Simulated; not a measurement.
With r²SCAN+D4 in a plane-wave PAW code, Mo in the bcc (W type) structure (Im-3m) relaxes to a = 3.144 Å.

Electronic character: metallic (no gap).

An equation-of-state fit gives a bulk modulus of 276 GPa. The relaxed-ion elastic constants in GPa are C11 = 501, C12 = 165, C44 = 108. The elastic constants imply a Debye temperature near 473 K.

Measured, for comparison: a (Å) 3.141 [static lattice; 0 K; as given in Daniel Mejia-Rodriguez, S. B. Trickey, Physical review. B. (2018), arXiv:1807.09216] against 3.144; B₀ (GPa) 265 [static lattice; 0 K; as given in Vázquez-Parga, Fernández-Martínez, Viñes, J. Chem. Theory Comput. (2023), doi:10.1021/acs.jctc.3c00612] against 276; C11 (GPa) 478 [0 K or low temperature; 0 K; as given in X. Gong, A. Dal Corso, The Journal of Chemical Physics (2024), arXiv:2406.16634] against 501. The calculation is for a static lattice.

The r²SCAN+D4 relaxation kept the symmetry of its start. No spin polarisation was allowed. The pairwise dispersion correction was not fitted to metals. As this level gives no gap, shear constants depend on the k-mesh and smearing (Fermi–Dirac, 0.1 eV here). Spin–orbit coupling is left out wherever it is not named.

Potentials: the later of the program's two PAW sets.
